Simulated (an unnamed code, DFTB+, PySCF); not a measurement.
Ladder of methods for the bulk modulus B0 of diamond

Reference value: 455 GPa (measured, 0 K value with the zero-point phonon effect removed; as tabulated in Mejia-Rodriguez and Trickey (2018), arXiv:1807.09216).

What do DFTB cp2k-nonscc, LDA, PBE, PBEsol, r²SCAN, B3LYP (VWN-RPA form), r²SCAN0, r²SCANh, Hartree–Fock, MP2, CCSD(T) give, and how far is each from the reference?


```json
[
 {"level (code)": "DFTB cp2k-nonscc (DFTB+)", "value (GPa)": "484", "cell (Å³/atom)": "5.68", "error (%)": "+6.4"},
 {"level (code)": "LDA (unnamed code)", "value (GPa)": "468", "cell (Å³/atom)": "5.51", "error (%)": "+2.9"},
 {"level (code)": "PBE (unnamed code)", "value (GPa)": "433", "cell (Å³/atom)": "5.70", "error (%)": "-4.8"},
 {"level (code)": "PBEsol (unnamed code)", "value (GPa)": "450", "cell (Å³/atom)": "5.61", "error (%)": "-1.1"},
 {"level (code)": "r²SCAN (unnamed code)", "value (GPa)": "451", "cell (Å³/atom)": "5.64", "error (%)": "-0.9"},
 {"level (code)": "B3LYP (VWN-RPA form) (unnamed code)", "value (GPa)": "444", "cell (Å³/atom)": "5.68", "error (%)": "-2.4"},
 {"level (code)": "r²SCAN0 (unnamed code)", "value (GPa)": "479", "cell (Å³/atom)": "5.54", "error (%)": "+5.3"},
 {"level (code)": "r²SCANh (unnamed code)", "value (GPa)": "462", "cell (Å³/atom)": "5.60", "error (%)": "+1.5"},
 {"level (code)": "Hartree–Fock (unnamed code)", "value (GPa)": "497", "cell (Å³/atom)": "5.60", "error (%)": "+9.2"},
 {"level (code)": "MP2 (PySCF)", "value (GPa)": "469 ± 10", "cell (Å³/atom)": "5.53", "error (%)": "+3.1"},
 {"level (code)": "CCSD(T) (PySCF)", "value (GPa)": "450 ± 10", "cell (Å³/atom)": "5.60", "error (%)": "-1.1"}
]
```

Once the reference is moved by up to 1.7 % (a margin picked here for doubts on the reference and the settings) and values within 1.7 % count as equal, the nearest can be r²SCAN (-0.9 %), PBEsol (-1.1 %), CCSD(T) (-1.1 %), r²SCANh (+1.5 %), B3LYP (VWN-RPA form) (-2.4 %), LDA (+2.9 %) or MP2 (+3.1 %). By the same margin the farthest can be Hartree–Fock (+9.2 %) or PBE (-4.8 %). Within 15 %: DFTB cp2k-nonscc, LDA, PBE, PBEsol, r²SCAN, B3LYP (VWN-RPA form), r²SCAN0, r²SCANh, Hartree–Fock, MP2, CCSD(T).

A ± on a computed value is a rough bar: the spread of its extrapolation, a floor set from checks against published values, or a statistical error. DFTB cp2k-nonscc: this tight-binding set is not self-consistent in the charges. Each level is taken at its own relaxed cell. Cutoffs and k meshes differ between the levels. The unnamed code's density-functional and Hartree–Fock values are scalar-relativistic unless marked +SOC, with PAW data made under PBE.

Differences are worked out from the printed values.

The unnamed code is a program for electronic structure.
